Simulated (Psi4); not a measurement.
# N2O (SMILES N#[N+][O-]) at HSE06/cc-pVTZ

Aim: the vertical ionisation energy of N2O at HSE06/cc-pVTZ, from 2 runs. 

Program for the calculation: Psi4 1.11.

**Experimental background.**

NIST CCCBDB quotes, for the gas: dipole moment 0.17 D.

How close the calculation comes is told below.

### Step 1. The system as given

N2O: 3 atoms, total charge 0, spin state singlet. As SMILES, `N#[N+][O-]`. The coordinates come from a PBE0-D4/def2-TZVP relaxation.

Bond lengths: N1–N2 1.118 Å, N2–O3 1.174 Å. Angles: N1–N2–O3 180.0°.

### Step 2. Energy and forces at HSE06/cc-pVTZ

calc.dat reads:

```
memory 1.6 GB

molecule {
  0 1
  N     -0.511700     1.001300    -0.167900
  N     -0.008400     0.016500    -0.002800
  O      0.520100    -1.017800     0.170700
  symmetry c1
}

set puream true
set e_convergence 1e-09
set d_convergence 1e-08
set scf_type pk
set dft_radial_points 99
set dft_spherical_points 590

e_tot, wfn = gradient("hse06/cc-pVTZ", return_wfn=True)
oeprop(wfn, "WIBERG_LOWDIN_INDICES", "LOWDIN_CHARGES", "MAYER_INDICES", title="HSE06")
```

Launch:

```bash
$ psi4 -i calc.dat -o calc.out -n 1
```

calc.out:

```text
[...]
  Running in c1 symmetry.
[...]
  Nuclear repulsion =   61.347861729966489
[...]
  Multiplicity = 1
[...]
  Nalpha       = 11
  Nbeta        = 11
[...]
    Number of basis functions: 90
[...]
   @RKS iter   1:  -184.47110747631280   -1.42007e-01   5.49610e-03 ADIIS/DIIS
[...]
   @RKS iter  11:  -184.55450361026715   -1.71667e-11   5.07044e-10 DIIS
[...]
    Orbital Energies [Eh]
    ---------------------
    Doubly Occupied:
       1A    -19.292695     2A    -14.598633     3A    -14.463209
       4A     -1.269603     5A     -1.105646     6A     -0.609997
       7A     -0.573432     8A     -0.573432     9A     -0.478612
      10A     -0.343462    11A     -0.343462
[...]
  @RKS Final Energy:  -184.55450361026715
   => Energetics <=
    Nuclear Repulsion Energy =             61.3478617299664890
    One-Electron Energy =                -372.1623715955092848
    Two-Electron Energy =                 143.3947132879802950
    DFT Exchange-Correlation Energy =     -17.1347070327046396
    Empirical Dispersion Energy =           0.0000000000000000
    VV10 Nonlocal Energy =                  0.0000000000000000
    Total Energy =                       -184.5545036102671475
[...]
 Multipole Moments:
 ------------------------------------------------------------------------------------
     Multipole            Electronic (a.u.)      Nuclear  (a.u.)        Total (a.u.)
 ------------------------------------------------------------------------------------
 L = 1.  Multiply by 2.5417464519 to convert [e a0] to [Debye]
 Dipole X            :          0.0000227           -0.0000005            0.0000222
 Dipole Y            :          0.0000278           -0.0000006            0.0000272
 Dipole Z            :          0.0088310           -0.0089621           -0.0001311
 Magnitude           :                                                    0.0001358
[...]
  -Total Gradient:
     Atom            X                  Y                   Z
    ------   -----------------  -----------------  -----------------
       1       -0.000006121602    -0.000007506763    -0.000863516055
       2        0.000011863423     0.000014547860    -0.000257274123
       3       -0.000005741679    -0.000007040894     0.001112342135
[...]
```

Wall time 18 s (1 thread of Intel Xeon 6975P-C (Granite Rapids), shared host); peak memory 0.82 GiB.

### Step 3. The doublet cation, same level

input.dat reads:

```
memory 1600 MB

molecule {
  1 2
  N     -0.511700     1.001300    -0.167900
  N     -0.008400     0.016500    -0.002800
  O      0.520100    -1.017800     0.170700
  units angstrom
  symmetry c1
}

set globals {
  basis cc-pVTZ
  reference uks
  puream true
  e_convergence 1e-09
  d_convergence 1e-08
  scf_type pk
  dft_radial_points 99
  dft_spherical_points 590
  maxiter 100
}

E, wfn = gradient('hse06', return_wfn=True)
```

Launch:

```bash
$ psi4 input.dat output.dat -n 1
```

output.dat:

```text
[...]
  Running in c1 symmetry.
[...]
  Nuclear repulsion =   61.347861729966489
[...]
  Multiplicity = 2
[...]
  Nalpha       = 11
  Nbeta        = 10
[...]
    Number of basis functions: 90
[...]
   @UKS iter   1:  -184.03223002720483    2.96871e-01   3.82714e-03 DIIS/ADIIS
[...]
   @UKS iter  14:  -184.08364557545733    1.47224e-11   1.62848e-09 DIIS
[...]
   @S^2 Observed:                7.736990218E-01
[...]
    Orbital Energies [Eh]
    ---------------------
    Alpha Occupied:
       1A    -19.741355     2A    -14.955352     3A    -14.874872
       4A     -1.664711     5A     -1.497861     6A     -0.996251
       7A     -0.960868     8A     -0.932816     9A     -0.830262
      10A     -0.766435    11A     -0.720586
    Alpha Virtual:
      12A     -0.389687    13A     -0.367599    14A     -0.231484
      15A      0.006967    16A      0.088275    17A      0.100352
      18A      0.140065    19A      0.188622    20A      0.220281
      21A      0.235611    22A      0.245078    23A      0.378519
      24A      0.393546    25A      0.447891    26A      0.448134
[...]
  @UKS Final Energy:  -184.08364557545733
   => Energetics <=
    Nuclear Repulsion Energy =             61.3478617299664890
    One-Electron Energy =                -363.8407363553358778
    Two-Electron Energy =                 135.2259067814432001
    DFT Exchange-Correlation Energy =     -16.8166777315311400
    Empirical Dispersion Energy =           0.0000000000000000
    VV10 Nonlocal Energy =                  0.0000000000000000
    Total Energy =                       -184.0836455754573251
[...]
 Multipole Moments:
 ------------------------------------------------------------------------------------
     Multipole            Electronic (a.u.)      Nuclear  (a.u.)        Total (a.u.)
 ------------------------------------------------------------------------------------
 L = 1.  Multiply by 2.5417464519 to convert [e a0] to [Debye]
 Dipole X            :          0.0000240           -0.0000005            0.0000236
 Dipole Y            :          0.0000296           -0.0000006            0.0000290
 Dipole Z            :          0.0485931           -0.0089621            0.0396310
 Magnitude           :                                                    0.0396310
[...]
  -Total Gradient:
     Atom            X                  Y                   Z
    ------   -----------------  -----------------  -----------------
       1       -0.000003224451    -0.000003943206    -0.032705736286
       2        0.000005391758     0.000006590514     0.020566294647
       3       -0.000002167658    -0.000002647778     0.012113553311
[...]
```

It took 23 s on 1 thread of Intel Xeon 6975P-C (Granite Rapids), shared host; peak memory 0.81 GiB.

### Step 4. What came out

At HSE06/cc-pVTZ:

```
                                          quantity          value
                         singlet N2O: total energy  -184.55450 Eh
                        singlet N2O: dipole moment         0.00 D
                          singlet N2O: HOMO energy       -9.35 eV
                          singlet N2O: LUMO energy       -0.48 eV
                        singlet N2O: HOMO–LUMO gap        8.87 eV
             singlet N2O: largest force on an atom     0.057 eV/Å
                      doublet cation: total energy  -184.08365 Eh
doublet cation: HOMO energy (highest over α and β)      -19.13 eV
 doublet cation: LUMO energy (lowest over α and β)      -16.24 eV
                              doublet cation: ⟨S²⟩          0.774
          doublet cation: largest force on an atom     1.682 eV/Å
vertical ionisation energy (to the doublet cation)      12.813 eV
```

What this shows: Removing an electron at fixed nuclei costs 12.81 eV (1236 kJ/mol). The negative HOMO energy of the first species, 9.35 eV, lies 3.47 eV below that difference. At HSE06/cc-pVTZ: Experiment gives 0.17 D for the dipole moment (NIST CCCBDB), so the computed value is 0.17 D (100 %) too low.
